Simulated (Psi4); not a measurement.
# CHFO (formyl fluoride): a chain of runs

Aim: a structure relaxation (PBE-D3(BJ)/pcseg-1), then the harmonic vibrations, then the excited states (TD-PBE/pcseg-1) of CHFO (formyl fluoride). 

Program for the calculation: Psi4 1.11.

**What was measured.**

NIST CCCBDB quotes, for the gas: dipole moment 2.02 D.

How close the calculation comes is told below.

### 1 The system as given

CHFO: 4 atoms, total charge 0, spin state singlet. SMILES: `O=CF`. The coordinates come from a PBE0-D4/def2-TZVP relaxation. The run starts from this shape.

Bond lengths: O1–C2 1.174 Å, C2–F3 1.336 Å, C2–H4 1.097 Å. Angles: O1–C2–F3 122.9°, O1–C2–H4 127.8°, F3–C2–H4 109.3°.

### 2 A structure relaxation at PBE-D3(BJ)/pcseg-1 (density fitting) (run 1)

The input, chfo.py:

```python
import psi4

psi4.set_memory(1600000000)
psi4.set_num_threads(1)
psi4.set_output_file('psi4.out', False)

m = psi4.geometry("""
0 1
O     -0.889340     0.201180     0.827740
C     -0.046400     0.067520     0.021620
F      0.585200    -1.091810    -0.181820
H      0.350540     0.823120    -0.667550
""")

psi4.set_options({
    'basis': 'pcseg-1',
    'reference': 'rks',
    'geom_maxiter': 60,
})

e, wfn = psi4.optimize('PBE-D3BJ2B', return_wfn=True)
print(f'PBE-D3BJ2B energy: {e:.10f} Eh')
print(m.to_string(dtype='xyz', units='Angstrom'))
```

Run with:

```console
$ python chfo.py
```

psi4.out:

```text
[...]
  Running in c1 symmetry.
[...]
  Nuclear repulsion =   67.665503781209736
[...]
  Multiplicity = 1
[...]
  Nalpha       = 12
  Nbeta        = 12
[...]
    Number of basis functions: 47
[...]
   @DF-RKS iter   1:  -213.37046344435737   -1.38395e-01   1.28740e-02 ADIIS/DIIS
[...]
   @DF-RKS iter   7:  -213.52024765145046   -2.21689e-12   2.85904e-09 DIIS
[...]
  @DF-RKS Final Energy:  -213.52024765145046
   => Energetics <=
    Nuclear Repulsion Energy =             66.4913140750428084
    One-Electron Energy =                -425.8834788978593906
    Two-Electron Energy =                 170.4214280279837794
    DFT Exchange-Correlation Energy =     -24.5483014129752490
    Empirical Dispersion Energy =          -0.0012094436423731
    VV10 Nonlocal Energy =                  0.0000000000000000
    Total Energy =                       -213.5202476514504610
[...]
  -Total Gradient:
     Atom            X                  Y                   Z
    ------   -----------------  -----------------  -----------------
       1       -0.000030917837     0.000073471252     0.000003734819
       2       -0.000043805435     0.000051490998     0.000024767168
       3       -0.000046994062     0.000017167318     0.000041336989
       4       -0.000010350826     0.000029111085    -0.000000394369
[...]
    Final optimized geometry and variables:
    Molecular point group: c1
    Full point group: C1
    Geometry (in Angstrom), charge = 0, multiplicity = 1:
    O           -0.835286371967     0.541532475324     0.644044452161
    C            0.019436747600     0.406653369077    -0.173564793033
    F            0.668317843266    -0.774630915867    -0.386193452581
    H            0.426781822575     1.166020161139    -0.874754613146
[...]
```

The script printed:

```text
Optimizer: Optimization complete!
PBE-D3BJ2B energy: -213.5202476515 Eh
4
0 1 CFHO
O                    -0.835286371967     0.541532475324     0.644044452161
C                     0.019436747600     0.406653369077    -0.173564793033
F                     0.668317843266    -0.774630915867    -0.386193452581
H                     0.426781822575     1.166020161139    -0.874754613146
```

Run time: 35 s. Hardware: 1 thread of Intel Xeon Platinum 8259CL at 2.50GHz (Skylake/Cascade Lake), shared host; peak memory 0.34 GiB.

Step by step:

| step | energy from the first frame kept (eV) | largest force (eV/Å) |
| --- | --- | --- |
| 0 | 0.0000 | 1.8833 |
| 1 | -0.0331 | 0.3361 |
| 2 | -0.0343 | 0.1509 |
| 3 | -0.0333 | 0.2058 |
| 4 | -0.0322 | 0.3958 |
| 5 | -0.0345 | 0.0238 |
| 6 | -0.0345 | 0.0041 |

After the run. Bond lengths: O1–C2 1.190 Å, C2–F3 1.364 Å, C2–H4 1.111 Å. Angles: O1–C2–F3 123.1°, O1–C2–H4 128.3°, F3–C2–H4 108.6°.

### 3 The harmonic vibrations at PBE-D3(BJ)/pcseg-1 (density fitting) (run 2)

The input, calc.dat:

```
memory 1600 MB

molecule molecule1 {
  0 1
  O     -0.904255     0.210603     0.839290
  C     -0.049532     0.075724     0.021681
  F      0.599349    -1.105560    -0.190948
  H      0.357813     0.835091    -0.679509
  symmetry c1
}

set globals {
  basis pcseg-1
  t 298.15
  rotational_symmetry_number 1
}

frequency('pbe-d3bj2b')
print_variables()
```

Run with:

```console
$ psi4 -i calc.dat -o calc.out -n 1
```

calc.out:

```text
[...]
  Running in c1 symmetry.
[...]
  Nuclear repulsion =   66.491324619567592
[...]
  Multiplicity = 1
[...]
  Nalpha       = 12
  Nbeta        = 12
[...]
    Number of basis functions: 47
[...]
   @DF-RKS iter   1:  -213.37779654507221   -2.01992e-01   1.26317e-02 DIIS/ADIIS
[...]
   @DF-RKS iter  11:  -213.52024595331744   -2.47269e-12   4.53671e-09 DIIS
[...]
  @DF-RKS Final Energy:  -213.52024595331744
   => Energetics <=
    Nuclear Repulsion Energy =             66.4853245092686365
    One-Electron Energy =                -425.8719943579033043
    Two-Electron Energy =                 170.4153726900171364
    DFT Exchange-Correlation Energy =     -24.5477393865314575
    Empirical Dispersion Energy =          -0.0012094081684821
    VV10 Nonlocal Energy =                  0.0000000000000000
    Total Energy =                       -213.5202459533174419
[...]
  -Total Gradient:
     Atom            X                  Y                   Z
    ------   -----------------  -----------------  -----------------
       1       -0.000133084950    -0.000007440262     0.000036176729
       2       -0.000283388015    -0.000456232770     0.000733431194
       3       -0.000079298429     0.000025867343    -0.000000135776
       4        0.000364820900     0.000609543685    -0.000699435904
[...]
  ==> Harmonic Vibrational Analysis <==
[...]
  Freq [cm^-1]                 634.1241            979.1412           1031.9485
[...]
  IR activ [km/mol]            19.2917              0.0008             245.5436
[...]
  Freq [cm^-1]                1313.5481           1851.5575           3017.4093
[...]
  IR activ [km/mol]             1.5883             263.2771            33.2960
[...]
  Total E_0, Enthalpy at 0 [K]                                                         -213.50013661 [Eh]
[...]
```

It took 99 s on 1 thread of Intel Xeon Platinum 8259CL at 2.50GHz (Skylake/Cascade Lake), shared host; peak memory 0.34 GiB.

### 4 The vertical excitations at TD-PBE/pcseg-1 (density fitting, save jk yes) (run 3)

The input, chfo.in:

```
memory 1600 mb

molecule {
  0 1
  O     -0.904255     0.210603     0.839290
  C     -0.049532     0.075724     0.021681
  F      0.599349    -1.105560    -0.190948
  H      0.357813     0.835091    -0.679509
  symmetry c1
}

set basis pcseg-1
set reference rks
set save_jk true

from psi4.driver.procrouting.response.scf_response import tdscf_excitations
E, wfn = energy('pbe', return_wfn=True)
states = tdscf_excitations(wfn, states=6, tda=False)
```

Run with:

```console
$ psi4 chfo.in chfo.out -n 1
```

chfo.out:

```text
[...]
  Running in c1 symmetry.
[...]
  Nuclear repulsion =   66.491324619567592
[...]
  Multiplicity = 1
[...]
  Nalpha       = 12
  Nbeta        = 12
[...]
    Number of basis functions: 47
[...]
   @DF-RKS iter   1:  -213.37658710156606   -2.01992e-01   1.26317e-02 DIIS/ADIIS
[...]
   @DF-RKS iter   9:  -213.51903820789815   -1.94274e-09   2.03411e-07 DIIS
[...]
  @DF-RKS Final Energy:  -213.51903820789815
   => Energetics <=
    Nuclear Repulsion Energy =             66.4913246195675924
    One-Electron Energy =                -425.8834558375612005
    Two-Electron Energy =                 170.4213888852897867
    DFT Exchange-Correlation Energy =     -24.5482958751943343
    Empirical Dispersion Energy =           0.0000000000000000
    VV10 Nonlocal Energy =                  0.0000000000000000
    Total Energy =                       -213.5190382078981486
[...]
 Multipole Moments:
 ------------------------------------------------------------------------------------
     Multipole            Electronic (a.u.)      Nuclear  (a.u.)        Total (a.u.)
 ------------------------------------------------------------------------------------
 L = 1.  Multiply by 2.5417464519 to convert [e a0] to [Debye]
 Dipole X            :          0.6243913           -0.2343791            0.3900122
 Dipole Y            :         -1.4185525            1.8264617            0.4079092
 Dipole Z            :         -0.0979985           -0.4526437           -0.5506422
 Magnitude           :                                                    0.7884835
[...]
                                    Excitation Energy         Total Energy        Oscillator Strength             Rotatory Strength
[...]
Excited State    1 (1 A):   0.21500 au   211.92 nm f = 0.0023
[...]
Excited State    3 (1 A):   0.32410 au   140.58 nm f = 0.0787
[...]
```

Wall time 18 s (1 thread of Intel Xeon Platinum 8259CL at 2.50GHz (Skylake/Cascade Lake), shared host); peak memory 0.31 GiB.

The roots found:

| excited state | energy (eV) | strength | label |
| --- | --- | --- | --- |
| 1 | 5.851 | 0.0024 | A 1 |
| 2 | 7.786 | 0.0005 | A 1 |
| 3 | 8.819 | 0.0787 | A 1 |
| 4 | 8.947 | 0.0348 | A 1 |
| 5 | 10.468 | 0.0019 | A 1 |
| 6 | 10.561 | 0.0079 | A 1 |

### 5 Results

```
                                                                            quantity             value
                                  run 1, PBE-D3(BJ)/pcseg-1: total energy at the end     -213.52025 Eh
                                            run 1, PBE-D3(BJ)/pcseg-1: dipole moment            2.00 D
                                              run 1, PBE-D3(BJ)/pcseg-1: HOMO energy          -7.78 eV
                                              run 1, PBE-D3(BJ)/pcseg-1: LUMO energy          -2.19 eV
                                            run 1, PBE-D3(BJ)/pcseg-1: HOMO–LUMO gap           5.59 eV
                                        run 1, PBE-D3(BJ)/pcseg-1: dispersion energy      -3.18 kJ/mol
                               run 2, PBE-D3(BJ)/pcseg-1: lowest harmonic wavenumber          634 cm⁻¹
                              run 2, PBE-D3(BJ)/pcseg-1: highest harmonic wavenumber         3017 cm⁻¹
                                        run 2, PBE-D3(BJ)/pcseg-1: zero-point energy       52.8 kJ/mol
run 2, PBE-D3(BJ)/pcseg-1: ideal-gas entropy at 298.15 K (symmetry number 1 as used)  59.1 cal/(mol K)
                            run 3, TD-PBE/pcseg-1: ground-state or mean-field energy     -213.51904 Eh
                        run 3, TD-PBE/pcseg-1: dipole moment (PBE Kohn–Sham density)            2.00 D
                         run 3, TD-PBE/pcseg-1: HOMO energy (PBE Kohn–Sham orbitals)          -7.78 eV
                         run 3, TD-PBE/pcseg-1: LUMO energy (PBE Kohn–Sham orbitals)          -2.19 eV
                       run 3, TD-PBE/pcseg-1: HOMO–LUMO gap (PBE Kohn–Sham orbitals)           5.59 eV
                                     run 3, TD-PBE/pcseg-1: lowest excitation energy           5.85 eV
```

What this shows: The optimisation (run 1, PBE-D3(BJ)/pcseg-1) took 7 steps and changed the energy by -0.035 eV. All 6 modes (run 2, PBE-D3(BJ)/pcseg-1) are real, so the shape is a minimum at this level. At PBE-D3(BJ)/pcseg-1: The measured dipole moment is 2.02 D (NIST CCCBDB); the computed value is 0.02 D (0.8 %) too low. The brightest of the 6 transitions from the ground state lies at 8.82 eV (141 nm, f = 0.079); the lowest, at 5.85 eV, has f = 0.002. Roots above 7.8 eV lie over the negative of the HOMO energy, where those of Rydberg kind are poorly described; valence roots are less touched.
